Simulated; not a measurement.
Relaxed-ion elastic tensor of InAs (zinc blende, F-43m) in GPa (Voigt order), LDA (plane waves, PAW); density 5.76 g/cm³, 27.35 Å³ per atom.

```
84.4  47.9  47.9   0.0   0.0   0.0
47.9  84.4  47.9   0.0   0.0   0.0
47.9  47.9  84.4   0.0   0.0   0.0
 0.0   0.0   0.0  37.9   0.0   0.0
 0.0   0.0   0.0   0.0  37.9   0.0
 0.0   0.0   0.0   0.0   0.0  37.9
```

**Question.** Is the crystal mechanically stable?

**Answer.** Yes: the smallest eigenvalue of C is 36.5 GPa.

**Question.** Work out the Voigt, Reuss and Hill averages.

**Answer.** K_V = 60.0, K_R = 60.0, K_H = 60.0; G_V = 30.0, G_R = 26.5, G_H = 28.3 GPa.

**Question.** Give Young's modulus, Poisson's ratio, Pugh's ratio and the universal anisotropy index.

**Answer.** E = 9KG/(3K + G) = 73.3 GPa; ν = 0.30; K/G = 2.12 (ductile by the Pugh limit of 1.75); A_U = 5G_V/G_R + K_V/K_R − 6 = 0.67.

**Question.** Estimate the sound speeds and the Debye temperature.

**Answer.** v_l = √((K + 4G/3)/ρ) = 4120 m/s, v_t = √(G/ρ) = 2220 m/s, mean 2470 m/s; Θ = (h/k)(3n/4πV)^(1/3) v_m = 244 K.

**Question.** Give the Zener ratio and Young's modulus along [100], [110] and [111].

**Answer.** A = 2C44/(C11 − C12) = 2.07; 1/E = S11 − 2(S11 − S12 − S44/2)Γ with Γ = 0, 1/4, 1/3 gives 49.7, 76.8, 93.9 GPa.

**Question.** Solve the Christoffel equation for the three sound speeds along [100], [110], [111].

**Answer.** Eigenvalues of C_ijkl n_j n_l equal ρv². In km/s, slowest first: [100] 2.56, 2.56, 3.83; [110] 1.78, 2.56, 4.25; [111] 2.08, 2.08, 4.38.

The LDA relaxation kept the symmetry of its start. The measured gap is 0.44 eV (E0, Γ; static lattice; as given in arXiv:2302.06325), which this level misses. As this level gives no gap, shear constants depend on the k-mesh and smearing (Fermi–Dirac, 0.1 eV here).

Potentials: the earlier of the program's two PAW sets. The files were generated under PBE; for other functionals the program regenerates the frozen cores, and for LDA and PBEsol the local potential too.
